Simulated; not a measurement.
**Chalcopyrite CdSiAs₂ (cell taken from a computed entry)**

These are PBE (PAW) values and carry that method's errors.

Run with plane-wave cutoff 520 eV, 8×8×8 k mesh, Fermi–Dirac smearing 0.01 eV, scalar-relativistic PAW data made under PBE.

Cell (relaxed with PBEsol):

```cif
data_As8Cd4Si4
_chemical_formula_sum 'Cd4 Si4 As8'
_space_group_name_H-M_alt 'I-42d'
_space_group_IT_number 122
_space_group_name_Hall 'I -4 2bw'
_cell_length_a 5.87635
_cell_length_b 5.87635
_cell_length_c 10.95922
_cell_angle_alpha 90.000
_cell_angle_beta 90.000
_cell_angle_gamma 90.000
loop_
_atom_site_label
_atom_site_type_symbol
_atom_site_symmetry_multiplicity
_atom_site_Wyckoff_symbol
_atom_site_fract_x
_atom_site_fract_y
_atom_site_fract_z
_atom_site_occupancy
Cd1 Cd 4 a 0.00000 0.00000 0.00000 1
Si1 Si 4 b 0.00000 0.00000 0.50000 1
As1 As 8 d 0.28724 0.25000 0.12500 1
```
(The calculation used a cell of 8 atoms; values per cell refer to that cell.)

```json
{
 "band_gap": "0.67 eV"
}
```

Measured, for comparison: band gap 1.55 eV (temperature not stated, no zero-point or thermal correction, direct, our sources range from 1.55 to 1.60; as tabulated in Rashkeev et al. (1999), arXiv:cond-mat/9809378).

Note: cell and atoms aren't relaxed at this level (largest force component 0.09 eV/Å, pressure 2.9 GPa).

Spin–orbit coupling is not included.

Computed values are for the static lattice.

It cost around 3 core-minutes (rough) of CPU time.

The program is a quantum-chemistry and plane-wave code.
